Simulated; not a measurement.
# PH (triplet): from Hartree-Fock to the top rungs at distance P1–H2 = 4.777 Å, aug-cc-pVDZ, part 2 of 2

Gaussian basis; aug-cc-pVDZ, core rule «outside noble gas», up to 5 orbitals frozen. The steps go on from the part before.

## 12. CASSCF and NEVPT4(SD), 6 electrons in 5 orbitals

Contents of in.yaml:

```yaml
crystal:
  periodic: [false, false, false]
  atoms:
    - {symbol: P, position_ang: [0.000000, 0.000000, 0.000000]}
    - {symbol: H, position_ang: [0.000000, 0.000000, 4.777000]}
basis:
  gaussian: {orbitals: aug-cc-pVDZ}
magnetization: {spin_polarized: false, initial_magnetization: 2}
correlation: {method: fic_nevpt4_sd, electrons: outside_noble_gas, active_space: {window: {electrons: 6, orbitals: 5}, shells: [{species: H, l: s, shell: 1}, {species: P, l: s, shell: 3}, {species: P, l: p, shell: 3}]}}
```

Command:

```sh
dft run in.yaml --threads 1 --pin off --events-out ev --progress --plain --max-ram 2393MiB
```

What it wrote, cut to the lines that bear on the results:

```text
Functional definition: HF
  name "HF"
  cite "Fock, Z. Phys. 61, 126 (1930) doi:10.1007/BF01340294"
  parent pbe
[...]
582 factors; integrals over basis functions are off by at most 1.3e-7 eV
[...]
mean field -9282.27300999 eV, -341.1172413663 hartree, gradient 2.2e-6 eV, S^2 2.000000; 12 other end points of the search recorded, 0 dependent functions left out
reference -9282.27300999 eV, -341.1172413663 hartree; 9, 7 occupied and 27, 29 virtual orbitals, 582 factors
state -9284.77473814 eV, -341.2091781803 hartree
state -9284.77473814 eV, -341.2091781803 hartree; corrected -9287.16717396 eV, -341.2970985749 hartree
Total energy: -9287.16717396 eV, -341.2970985749 hartree
Checks for a lower state left out: starts, orbital_swaps
```

Wall time 4.1 s (1 thread of Intel Xeon at 2.50GHz, shared host).

From the report: 24 determinants; active occupations 2.00, 1.02, 1.00, 1.00, 0.98.

## 13. CASSCF and NEVPT2, 6 electrons in 5 orbitals

Contents of in.yaml:

```yaml
crystal:
  periodic: [false, false, false]
  atoms:
    - {symbol: P, position_ang: [0.000000, 0.000000, 0.000000]}
    - {symbol: H, position_ang: [0.000000, 0.000000, 4.777000]}
basis:
  gaussian: {orbitals: aug-cc-pVDZ}
magnetization: {spin_polarized: false, initial_magnetization: 2}
correlation: {method: sc_nevpt2, electrons: outside_noble_gas, active_space: {window: {electrons: 6, orbitals: 5}, shells: [{species: H, l: s, shell: 1}, {species: P, l: s, shell: 3}, {species: P, l: p, shell: 3}]}}
```

Launched as before.

What it wrote, cut to the lines that bear on the results:

```text
Functional definition: HF
  name "HF"
  cite "Fock, Z. Phys. 61, 126 (1930) doi:10.1007/BF01340294"
  parent pbe
[...]
582 factors; integrals over basis functions are off by at most 1.3e-7 eV
[...]
mean field -9282.27300999 eV, -341.1172413663 hartree, gradient 2.2e-6 eV, S^2 2.000000; 12 other end points of the search recorded, 0 dependent functions left out
reference -9282.27300999 eV, -341.1172413663 hartree; 9, 7 occupied and 27, 29 virtual orbitals, 582 factors
state -9284.77473814 eV, -341.2091781803 hartree
state -9284.77473814 eV, -341.2091781803 hartree; corrected -9286.62093637 eV, -341.2770247139 hartree
Total energy: -9286.62093637 eV, -341.2770247139 hartree
Checks for a lower state left out: starts, orbital_swaps
```

Wall time 3.7 s (1 thread of Intel Xeon at 2.50GHz, shared host).

From the report: 24 determinants; active occupations 2.00, 1.02, 1.00, 1.00, 0.98.

## 14. Full CI

Contents of in.yaml:

```yaml
crystal:
  periodic: [false, false, false]
  atoms:
    - {symbol: P, position_ang: [0.000000, 0.000000, 0.000000]}
    - {symbol: H, position_ang: [0.000000, 0.000000, 4.777000]}
basis:
  gaussian: {orbitals: aug-cc-pVDZ}
magnetization: {spin_polarized: false, initial_magnetization: 2}
correlation: {method: fci, electrons: outside_noble_gas}
```

Same command.

What it wrote, cut to the lines that bear on the results:

```text
Functional definition: HF
  name "HF"
  cite "Fock, Z. Phys. 61, 126 (1930) doi:10.1007/BF01340294"
  parent pbe
[...]
582 factors; integrals over basis functions are off by at most 1.3e-7 eV
[...]
mean field -9282.27300999 eV, -341.1172413663 hartree, gradient 2.2e-6 eV, S^2 2.000000; 12 other end points of the search recorded, 0 dependent functions left out
determinant -9282.27300999 eV, -341.1172413663 hartree, with singles and doubles -9285.13277313 eV, -341.2223357234 hartree
determinant -9282.27219641 eV, -341.1172114680 hartree, with singles and doubles -9285.12281463 eV, -341.2219697554 hartree
determinant -9282.27187099 eV, -341.1171995092 hartree, with singles and doubles -9285.12296295 eV, -341.2219752060 hartree
determinant -9279.59588365 eV, -341.0188587881 hartree, with singles and doubles -9285.45026528 eV, -341.2340033449 hartree
[...]
determinant -9282.27219641 eV, -341.1172114680 hartree, with singles and doubles -9285.13522026 eV, -341.2224256540 hartree
determinant -9282.27187099 eV, -341.1171995092 hartree, with singles and doubles -9285.13410070 eV, -341.2223845108 hartree
determinant -9279.59588365 eV, -341.0188587881 hartree, with singles and doubles -9287.09508301 eV, -341.2944492814 hartree
[...]
unrestricted determinant -9284.77829808 eV, -341.2093090057 hartree, S^2 3.0002
5 core orbitals not correlated: weight in the atoms' cores, before any rotation towards them, 1.000 or more for the frozen orbitals, at most 0.000 for the correlated occupied ones
reference -9282.27300999 eV, -341.1172413663 hartree; 4, 2 occupied and 27, 29 virtual orbitals, 582 factors
state -9287.15296877 eV, -341.2965765439 hartree
5 core orbitals not correlated: weight in the atoms' cores, before any rotation towards them, 1.000 or more for the frozen orbitals, at most 0.000 for the correlated occupied ones
state -9287.15518514 eV, -341.2966579940 hartree
Total energy: -9287.15518514 eV, -341.2966579940 hartree
```

Wall time 3 min (1 thread of Intel Xeon at 2.50GHz, shared host); peak memory 0.59 GiB.

From the report: 5,037,396 determinants, symmetry A2.

## 15. How many determinants matter

Natural occupations of the FCI state about the gap (report; correlated orbitals 1 to 10): 1.940, 1.022, 0.990, 0.990, 0.969, 0.013, 0.013, 0.013, 0.013, 0.013. The count of effectively unpaired electrons, Σ n²(2 − n)², is 4.01; a single determinant of this spin has 2.

## 16. Misses and costs

The yardstick is full CI for this spin, exact in this basis with these frozen cores. Rows without a time come out of other runs: HF, MP2 and CCSD of CCSD(T), CCSDT of CCSDT(Q), CASSCF and MRCISD of the multireference runs.

Differences are taken before rounding.

```tsv
method	energy from the lowest RHF (meV)	from FCI (meV)	time
UHF	-2505.3	+2376.9	
RMP2	-2376.9	+2505.3	
UMP2	-4328.3	+553.9	
CISD	-3853.6	+1028.6	3.4 s
RCCSD	-4822.4	+59.8	
UCCSD	-4825.6	+56.6	
RCCSD(T)	-4930.7	-48.5	10 s
UCCSD(T)	-4868.0	+14.2	8 s
BCCD(T)	-4867.8	+14.3	12 s
RCCSDT	-4877.9	+4.3	
UCCSDT	-4878.6	+3.6	
RCCSDT(Q)	-4886.6	-4.5	38 s
UCCSDT(Q)	-4881.4	+0.8	17 s
CASSCF pair	-2501.7	+2380.5	
NEVPT2 pair	-4365.7	+516.5	2.9 s
MRCISD pair	-4795.7	+86.5	
MRCISD+Q pair	-4938.2	-56.0	3.6 s
CASSCF valence	-2501.7	+2380.4	
NEVPT2 valence	-4347.9	+534.2	3.7 s
NEVPT4(SD) valence	-4894.2	-12.0	4.1 s
MRCISD valence	-4795.7	+86.4	
MRCISD+Q valence	-4938.2	-56.1	4.2 s
FCI	-4882.2	0	3 min
```

Among the levels timed on like hardware and quicker than the yardstick, those that no quicker one beats, quickest first: NEVPT2 pair (2.9 s, +516.5 meV); MRCISD+Q pair (3.6 s, -56.0 meV); NEVPT4(SD) valence (4.1 s, -12.0 meV); UCCSDT(Q) (17 s, +0.8 meV).

Left out of the table: RHF (another determinant or state than the rows shown).

The program flags RCCSD(T), BCCD(T), RCCSDT(Q) as in doubt (see the logs), so those rows may rest on another solution; read them beside their warnings.

## 17. What came out

This closing draws on all 2 parts.

| quantity | value |
| --- | --- |
| FCI below the RHF energy | -4.8822 eV |
| RMP2 from FCI | +2505.3 meV |
| UMP2 from FCI | +553.9 meV |
| RCCSD from FCI | +59.8 meV |
| RCCSD(T) from FCI | -48.5 meV |
| UCCSD(T) from FCI | +14.2 meV |
| RCCSDT(Q) from FCI | -4.5 meV |
| UCCSDT(Q) from FCI | +0.8 meV |
| NEVPT2 pair from FCI | +516.5 meV |
| MRCISD+Q pair from FCI | -56.0 meV |
| NEVPT2 valence from FCI | +534.2 meV |
| levels within 1 kcal/mol (43 meV) | UCCSD(T), BCCD(T), RCCSDT, UCCSDT, RCCSDT(Q), UCCSDT(Q), NEVPT4(SD) valence |
| T1 diagnostic | 0.433 |
| effectively unpaired electrons | 4.01 |

In words: RCCSD(T) misses by -48.5 meV, 1.0 % of the correlation energy. CCSD(T) misses by -48.5 meV on the restricted determinant and by +14.2 meV on the unrestricted one; the two need not hold the same state or core. RCCSD(T), RCCSDT(Q), MRCISD+Q pair, NEVPT4(SD) valence, MRCISD+Q valence fall below full CI, which methods that aren't variational can do. The occupations show strong static correlation (4.0 unpaired electrons where one determinant has 2). Coupled cluster on one determinant still stays close here. Of the multireference levels listed NEVPT4(SD) valence comes nearest in total energy (-12.0 meV), which doesn't show that its space is the better one. Coupled cluster took another determinant than the lowest Hartree-Fock one. These misses are within one basis, not against nature; the frozen cores of restricted and unrestricted runs differ, which can shift their rows.

UCCSDT(Q) reaches 0.8 meV from the reference in 17 s, where FCI took 3 min; the quickest level in the cost chart, NEVPT2 pair, takes 2.9 s and misses by 516.5 meV.
